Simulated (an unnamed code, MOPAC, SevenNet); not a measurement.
How well does each level of theory give the elastic constant C44 of diamond?

Reference value: 579 GPa (measured, low temperature, no zero-point or thermal correction; as tabulated in Tanner et al. (2021), arXiv:2110.11888).

| level (code) | value (GPa) | cell (Å³/atom) | difference (%) |
|---|---|---|---|
| PM7 semi-empirical Hartree-Fock (MOPAC) (MOPAC) | 585 | 5.70 | +1.0 |
| SevenNet-l3i5 (SevenNet) | 478 | 5.69 | -17.4 |
| LDA (unnamed code) | 594 | 5.51 | +2.6 |
| PBE (unnamed code) | 558 | 5.70 | -3.6 |
| r²SCAN (unnamed code) | 587 | 5.64 | +1.4 |
| HSE06 (unnamed code) | 608 | 5.57 | +5.0 |

Nearest, and too close to rank with a margin of 5.0 % (twice that across the reference) picked here for doubts on the reference and the settings, and for temperature and zero-point motion: PM7 semi-empirical Hartree-Fock (MOPAC) (+1.0 %), r²SCAN (+1.4 %), LDA (+2.6 %), PBE (-3.6 %), HSE06 (+5.0 %). Farthest off: SevenNet-l3i5 (-17.4 %). Within 20 %: PM7 semi-empirical Hartree-Fock (MOPAC), SevenNet-l3i5, LDA, PBE, r²SCAN, HSE06. Of the first-principles levels, DFT without exact exchange (LDA, PBE, r²SCAN) would do here.

The reference has no zero-point or thermal correction, while the calculations are for a static lattice, so the differences are not the levels' errors alone.  PM7 semi-empirical Hartree-Fock (MOPAC): the method was fitted mainly to molecules. PM7 semi-empirical Hartree-Fock (MOPAC): the run uses a supercell at the zone centre in place of a k mesh. Each level is taken at its own relaxed cell. Cutoffs and k meshes differ between the levels. The unnamed code's density-functional and Hartree–Fock values are scalar-relativistic unless marked +SOC, with PAW data made under PBE.

Machine-learned potentials (SevenNet-l3i5) are trained on DFT data, which may include these solids.

Differences are worked out from the printed values.

The unnamed code is an electronic-structure program.
